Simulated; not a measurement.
# LiMgH (triplet): one geometry, many settings at scale of all distances = 1.497

Aim: run LiMgH (triplet) at one geometry under a spread of methods and options, and see what each costs and gives.

Method: the settings change from run to run; program: unnamed code, Gaussian basis.

28 further runs of the same task are left out: 16 for a known fault of the program, 10 that didn't finish, 2 set aside as unsound or not needed. Runs told in other sessions of the task aren't counted.

### Step 1. The system

The geometry derives from a PBE0/def2-TZVP stationary point (not a proven minimum). All distances are scaled together.

3 atoms, charge 0, spin multiplicity 3.

Atoms are counted from 1 here; the program's logs count them from 0.

No contacts short enough for the rule that draws bonds.

### Step 2. BCCD(T) on UHF/6-31G

Contents of in.yaml:

```yaml
crystal:
  periodic: [false, false, false]
  atoms:
    - {symbol: Li, position_ang: [0.000000, -0.205534, 3.271898]}
    - {symbol: Mg, position_ang: [0.000000, -0.005242, -0.985862]}
    - {symbol: H, position_ang: [0.000000, 1.541770, 1.241283]}
basis:
  gaussian: {orbitals: 6-31G}
magnetization: {spin_polarized: true, initial_magnetization: 2}
correlation: {method: bccd_t, electrons: outside_noble_gas}
```

Run with:

```sh
$ dft run in.yaml --threads 1 --pin off --events-out ev --progress --plain --max-ram 2393MiB
```

Standard output, cut to the lines that bear on the results:

```text
Functional definition: HF
  name "HF"
  cite "Fock, Z. Phys. 61, 126 (1930) doi:10.1007/BF01340294"
  parent pbe
[...]
290 factors; integrals over basis functions are off by at most 2.1e-4 eV
[...]
mean field -5647.10382954 eV, -207.5272379912 hartree, gradient 2.9e-6 eV, S^2 2.172791; 3 other end points of the search recorded, 0 dependent functions left out
determinant -5647.10382954 eV, -207.5272379912 hartree, with singles and doubles -5647.98271069 eV, -207.5595362776 hartree
determinant -5645.78891912 eV, -207.4789159243 hartree, with singles and doubles -5646.72025976 eV, -207.5131420619 hartree
6 core orbitals not correlated: weight in the atoms' cores, before any rotation towards them, 1.000 or more for the frozen orbitals, at most 0.000 for the correlated occupied ones
reference -5647.10382954 eV, -207.5272379912 hartree; 3, 1 occupied and 15, 17 virtual orbitals, 290 factors
second order -0.41575409 eV of doubles, -0.00000000 eV of singles
cycle   1  -0.88941621 eV  change   -2.9e-2 eV  update   2.1e-2
[...]
cycle  13  -0.88729583 eV  change    4.5e-7 eV  update   4.5e-6
perturbative correction -0.01637999 eV, -0.0006019535 hartree
Total energy: -5648.00750536 eV, -207.5604474649 hartree
```

Run time: 0.49 s. Hardware: 1 thread of Arm Neoverse V2, shared host.

From the report: ⟨S²⟩ of the determinant 2.173 (pure triplet: 2.00); correlation -0.9037 eV; largest double amplitude 0.08.

### Step 3. CCSDT(Q)/B on ROHF/6-31G

Edit in.yaml of step 2 so:

```diff
@@ -8,3 +8,4 @@
   gaussian: {orbitals: 6-31G}
-magnetization: {spin_polarized: true, initial_magnetization: 2}
-correlation: {method: bccd_t, electrons: outside_noble_gas}
+magnetization: {spin_polarized: false, initial_magnetization: 2}
+correlation: {method: ccsdt_q_b, electrons: outside_noble_gas, diis_vectors: 4}
+scf: {omitted_lower_state_checks: [cluster_reference]}
```

Same command.

Standard output:

```text
Functional definition: HF
  name "HF"
  cite "Fock, Z. Phys. 61, 126 (1930) doi:10.1007/BF01340294"
  parent pbe
  exchange = exact_x
  correlation = 0
these checks for a lower state are left out or cut short: cluster_reference
486 factors; integrals over basis functions are off by at most 1.9e-7 eV
mean field evaluation 1: about -5646.3779 eV, gradient 3.1e0 eV
mean field evaluation 2: about -5646.3834 eV, gradient 3.1e0 eV
mean field evaluation 4: about -5646.6373 eV, gradient 3.7e-1 eV
mean field evaluation 8: about -5646.6448 eV, gradient 1.4e-1 eV
mean field evaluation 16: about -5646.8006 eV, gradient 1.4e-1 eV
mean field evaluation 32: about -5646.7336 eV, gradient 2.7e-6 eV
mean field evaluation 64: about -5646.7306 eV, gradient 3.3e-1 eV
mean field -5646.80162980 eV, -207.5161323555 hartree, gradient 3.0e-6 eV, S^2 2.000000; 8 other end points of the search recorded, 0 dependent functions left out
6 core orbitals not correlated: weight in the atoms' cores, before any rotation towards them, 1.000 or more for the frozen orbitals, at most 0.000 for the correlated occupied ones
reference -5646.80162980 eV, -207.5161323555 hartree; 3, 1 occupied and 15, 17 virtual orbitals, 486 factors
second order -0.56770717 eV of doubles, -0.05733637 eV of singles
cycle   1  -0.88454947 eV  change   -2.6e-1 eV  update   8.7e-2
cycle   2  -1.10701938 eV  change   -2.2e-1 eV  update   4.9e-2
cycle   3  -1.12488693 eV  change   -1.8e-2 eV  update   2.6e-2
cycle   4  -1.20384019 eV  change   -7.9e-2 eV  update   2.0e-2
cycle   5  -1.21400723 eV  change   -1.0e-2 eV  update   1.0e-2
cycle   6  -1.21256871 eV  change    1.4e-3 eV  update   5.2e-3
cycle   7  -1.21649721 eV  change   -3.9e-3 eV  update   3.2e-3
cycle   8  -1.21858095 eV  change   -2.1e-3 eV  update   2.0e-3
cycle   9  -1.22005276 eV  change   -1.5e-3 eV  update   1.2e-3
cycle  10  -1.21975258 eV  change    3.0e-4 eV  update   7.3e-4
cycle  11  -1.21937094 eV  change    3.8e-4 eV  update   4.6e-4
cycle  12  -1.21932580 eV  change    4.5e-5 eV  update   2.7e-4
cycle  13  -1.21941679 eV  change   -9.1e-5 eV  update   1.8e-4
cycle  14  -1.21942042 eV  change   -3.6e-6 eV  update   1.1e-4
cycle  15  -1.21938003 eV  change    4.0e-5 eV  update   6.4e-5
cycle  16  -1.21935400 eV  change    2.6e-5 eV  update   4.0e-5
cycle  17  -1.21934600 eV  change    8.0e-6 eV  update   2.8e-5
cycle  18  -1.21934400 eV  change    2.0e-6 eV  update   2.0e-5
cycle  19  -1.21933687 eV  change    7.1e-6 eV  update   1.6e-5
cycle  20  -1.21932158 eV  change    1.5e-5 eV  update   1.0e-5
cycle  21  -1.21931082 eV  change    1.1e-5 eV  update   6.8e-6
cycle  22  -1.21930505 eV  change    5.8e-6 eV  update   4.4e-6
cycle  23  -1.21930430 eV  change    7.5e-7 eV  update   2.8e-6
cycle  24  -1.21930470 eV  change   -4.0e-7 eV  update   2.0e-6
cycle  25  -1.21930478 eV  change   -8.4e-8 eV  update   1.3e-6
cycle  26  -1.21930471 eV  change    7.6e-8 eV  update   8.6e-7
cycle  27  -1.21930473 eV  change   -2.1e-8 eV  update   5.8e-7
cycle  28  -1.21930509 eV  change   -3.6e-7 eV  update   3.9e-7
cycle  29  -1.21930554 eV  change   -4.5e-7 eV  update   2.9e-7
cycle  30  -1.21930590 eV  change   -3.6e-7 eV  update   2.0e-7
cycle  31  -1.21930615 eV  change   -2.5e-7 eV  update   1.2e-7
perturbative correction -0.00012150 eV, -0.0000044649 hartree
Total energy: -5648.02105744 eV, -207.5609454948 hartree
Checks for a lower state left out: cluster_reference
```

Run time: 1.3 s. Hardware: 1 thread of Arm Neoverse V2, shared host.

From the report: correlation -1.2194 eV; T1 0.114; largest double amplitude 0.10.

### Step 4. HF (UHF)/6-31G*

Contents of in.yaml:

```yaml
crystal:
  periodic: [false, false, false]
  atoms:
    - {symbol: Li, position_ang: [0.000000, -0.205534, 3.271898]}
    - {symbol: Mg, position_ang: [0.000000, -0.005242, -0.985862]}
    - {symbol: H, position_ang: [0.000000, 1.541770, 1.241283]}
basis:
  gaussian: {orbitals: "6-31G*"}
magnetization: {spin_polarized: true, initial_magnetization: 2}
hamiltonian: {xc: hf}
output: {orbitals: {seedname: orbitals}}
```

Launched as before.

Standard output:

```text
Functional definition: HF
  name "HF"
  cite "Fock, Z. Phys. 61, 126 (1930) doi:10.1007/BF01340294"
  parent pbe
  exchange = exact_x
  correlation = 0
310 factors; integrals over basis functions are off by at most 5.2e-4 eV
mean field evaluation 1: about -5646.4678 eV, gradient 4.0e0 eV
mean field evaluation 2: about -5646.4739 eV, gradient 4.0e0 eV
mean field evaluation 4: about -5647.0588 eV, gradient 1.2e0 eV
mean field evaluation 8: about -5647.1503 eV, gradient 7.8e-3 eV
mean field evaluation 16: about -5647.0647 eV, gradient 6.8e-1 eV
mean field evaluation 32: about -5647.0423 eV, gradient 6.5e-1 eV
mean field evaluation 64: about -5645.9886 eV, gradient 3.6e-1 eV
mean field -5647.15027297 eV, -207.5289447556 hartree, gradient 6.4e-5 eV, S^2 2.178702; 2 other end points of the search recorded, 0 dependent functions left out
reference -5647.15027297 eV, -207.5289447556 hartree; 9, 7 occupied and 27, 29 virtual orbitals, 310 factors
Total energy: -5647.15027297 eV, -207.5289447556 hartree
```

Wall time 0.33 s (1 thread of Arm Neoverse V2, shared host).

From the report: ⟨S²⟩ of the determinant 2.179 (pure triplet: 2.00).

### Step 5. BCCD/6-31G

Edit in.yaml of step 4 so:

```diff
@@ -7,5 +7,6 @@
 basis:
-  gaussian: {orbitals: "6-31G*"}
+  gaussian: {orbitals: 6-31G}
 magnetization: {spin_polarized: true, initial_magnetization: 2}
-hamiltonian: {xc: hf}
-output: {orbitals: {seedname: orbitals}}
+hamiltonian: {xc: {name: PBE}}
+correlation: {method: bccd, electrons: all}
+scf: {omitted_lower_state_checks: [cluster_reference]}
```

Launched as before.

Standard output, cut to the lines that bear on the results:

```text
Functional definition: PBE
  name "PBE"
  cite "Perdew, Burke & Ernzerhof, Phys. Rev. Lett. 77, 3865 (1996) doi:10.1103/PhysRevLett.77.3865"
  parent pbe
[...]
290 factors; integrals over basis functions are off by at most 2.1e-4 eV
[...]
mean field -5657.51517679 eV, -207.9098479456 hartree, gradient 7.7e-6 eV, S^2 2.014706; 10 other end points of the search recorded, 0 dependent functions left out
reference -5646.58667407 eV, -207.5082328780 hartree; 9, 7 occupied and 15, 17 virtual orbitals, 290 factors
second order -0.78353246 eV of doubles, -0.25005201 eV of singles
cycle   1  -1.25404497 eV  change   -2.2e-1 eV  update   7.9e-2
[...]
cycle  15  -1.48806549 eV  change   -4.3e-6 eV  update   1.0e-5
Total energy: -5648.07473956 eV, -207.5629182762 hartree
Checks for a lower state left out: cluster_reference
```

Wall time 3.6 s (1 thread of Arm Neoverse V2, shared host).

From the report: ⟨S²⟩ of the determinant 2.015 (pure triplet: 2.00); correlation -1.4881 eV; largest double amplitude 0.08.

### Step 6. BCCD(T) on ROHF/6-31++G**

Contents of in.yaml:

```yaml
crystal:
  periodic: [false, false, false]
  atoms:
    - {symbol: Li, position_ang: [0.000000, -0.205534, 3.271898]}
    - {symbol: Mg, position_ang: [0.000000, -0.005242, -0.985862]}
    - {symbol: H, position_ang: [0.000000, 1.541770, 1.241283]}
basis:
  gaussian: {orbitals: "6-31++G**"}
magnetization: {spin_polarized: false, initial_magnetization: 2}
correlation: {method: bccd_t, electrons: valence}
```

Same command.

Standard output, cut to the lines that bear on the results:

```text
Functional definition: HF
  name "HF"
  cite "Fock, Z. Phys. 61, 126 (1930) doi:10.1007/BF01340294"
  parent pbe
[...]
414 factors; integrals over basis functions are off by at most 4.8e-4 eV
[...]
mean field -5646.87347266 eV, -207.5187725319 hartree, gradient 1.8e-6 eV, S^2 2.000000; 12 other end points of the search recorded, 0 dependent functions left out
[...]
determinant -5646.87347266 eV, -207.5187725319 hartree, with singles and doubles -5648.35647308 eV, -207.5732717922 hartree
determinant -5646.84721475 eV, -207.5178075716 hartree, with singles and doubles -5648.36639897 eV, -207.5736365617 hartree
determinant -5646.73587196 eV, -207.5137157996 hartree, with singles and doubles -5648.41497549 eV, -207.5754217162 hartree
determinant -5646.05734955 eV, -207.4887805609 hartree, with singles and doubles -5647.31621696 eV, -207.5350430847 hartree
[...]
determinant -5646.87347266 eV, -207.5187725319 hartree, with singles and doubles -5648.35297095 eV, -207.5731430911 hartree
determinant -5646.84721475 eV, -207.5178075716 hartree, with singles and doubles -5648.39686095 eV, -207.5747560189 hartree
determinant -5646.73587196 eV, -207.5137157996 hartree, with singles and doubles -5648.38936697 eV, -207.5744806202 hartree
1 core orbitals not correlated: weight in the atoms' cores, before any rotation towards them, 1.000 or more for the frozen orbitals, at most 0.000 for the correlated occupied ones
reference -5646.73587196 eV, -207.5137157996 hartree; 8, 6 occupied and 39, 41 virtual orbitals, 414 factors
second order -1.07078462 eV of doubles, -0.15925864 eV of singles
cycle   1  -1.66435557 eV  change   -1.1e-2 eV  update   1.1e-2
[...]
cycle  11  -1.65675518 eV  change   -3.5e-6 eV  update   1.5e-5
perturbative correction -0.03733555 eV, -0.0013720560 hartree
WARN: these amplitudes may be one of several solutions (largest doubles amplitude 0.07, level shift 0.01 eV)
Total energy: -5648.42996269 eV, -207.5759724856 hartree
```

Wall time 10 s (1 thread of Arm Neoverse V2, shared host).

From the report: correlation -1.6941 eV; largest double amplitude 0.07. The report flags that the cluster equations may have other roots.

### Step 7. CCSDT on ROHF/x2c-TZVPPall

Edit in.yaml of step 6 so:

```diff
@@ -7,4 +7,5 @@
 basis:
-  gaussian: {orbitals: "6-31++G**"}
+  gaussian: {orbitals: x2c-TZVPPall}
 magnetization: {spin_polarized: false, initial_magnetization: 2}
-correlation: {method: bccd_t, electrons: valence}
+correlation: {method: ccsdt, electrons: outside_noble_gas}
+accuracy: high
```

Launched as before.

Standard output, cut to the lines that bear on the results:

```text
Functional definition: HF
  name "HF"
  cite "Fock, Z. Phys. 61, 126 (1930) doi:10.1007/BF01340294"
  parent pbe
[...]
1066 factors; integrals over basis functions are off by at most 3.7e-9 eV
[...]
mean field -5655.55117343 eV, -207.8376721533 hartree, gradient 2.8e-8 eV, S^2 2.000000; 17 other end points of the search recorded, 0 dependent functions left out
[...]
determinant -5655.55117343 eV, -207.8376721533 hartree, with singles and doubles -5656.96224348 eV, -207.8895280213 hartree
determinant -5655.55058840 eV, -207.8376506537 hartree, with singles and doubles -5657.00562520 eV, -207.8911222699 hartree
determinant -5655.42211055 eV, -207.8329291798 hartree, with singles and doubles -5657.04678735 eV, -207.8926349512 hartree
determinant -5654.68602547 eV, -207.8058785523 hartree, with singles and doubles -5655.97260207 eV, -207.8531593703 hartree
[...]
determinant -5655.55117343 eV, -207.8376721533 hartree, with singles and doubles -5657.00628659 eV, -207.8911465757 hartree
determinant -5655.55058840 eV, -207.8376506537 hartree, with singles and doubles -5656.98704494 eV, -207.8904394582 hartree
determinant -5655.42211055 eV, -207.8329291798 hartree, with singles and doubles -5657.00937924 eV, -207.8912602285 hartree
6 core orbitals not correlated: weight in the atoms' cores, before any rotation towards them, 1.000 or more for the frozen orbitals, at most 0.000 for the correlated occupied ones
reference -5655.42211055 eV, -207.8329291798 hartree; 3, 1 occupied and 56, 58 virtual orbitals, 1066 factors
second order -0.99661870 eV of doubles, -0.16041197 eV of singles
cycle   1  -1.38627036 eV  change   -2.5e-1 eV  update   7.4e-2
[...]
cycle  35  -1.64786702 eV  change  -6.9e-11 eV  update  3.0e-10
WARN: these amplitudes may be one of several solutions (largest doubles amplitude 0.10, level shift 0.33 eV)
Total energy: -5657.06997756 eV, -207.8934871757 hartree
Relativity: scalar
```

Wall time 56 s (1 thread of Arm Neoverse V2, shared host); peak memory 0.44 GiB.

From the report: correlation -1.6479 eV; T1 0.070; largest double amplitude 0.10. The report flags that the cluster equations may have other roots.

### Step 8. All runs side by side

 † marks a result that the program doubts.

```
                       level         correlated  functions  energy (eV)    time
        BCCD(T) on UHF/6-31G  outside noble gas         24   -5648.0075  0.49 s
    CCSDT(Q)/B on ROHF/6-31G  outside noble gas         24   -5648.0211   1.3 s
             HF (UHF)/6-31G*                            36   -5647.1503  0.33 s
BCCD/6-31G (on PBE orbitals)                all         24   -5648.0747   3.6 s
 BCCD(T) on ROHF/6-31++G** †            valence         48   -5648.4300    10 s
CCSDT on ROHF/x2c-TZVPPall †  outside noble gas         65   -5657.0700    56 s
```

### Step 9. What came out

| quantity | value |
| --- | --- |
| runs | 6 |
| quickest | HF (UHF)/6-31G*, 0.33 s |
| slowest | CCSDT on ROHF/x2c-TZVPPall †, 56 s |

**Reading.** Total energies in different bases, with other cores or another treatment of relativity can't be set against each other. CCSDT on ROHF/x2c-TZVPPall † took 170 times as long as HF (UHF)/6-31G*; the jobs differ in more than the method.
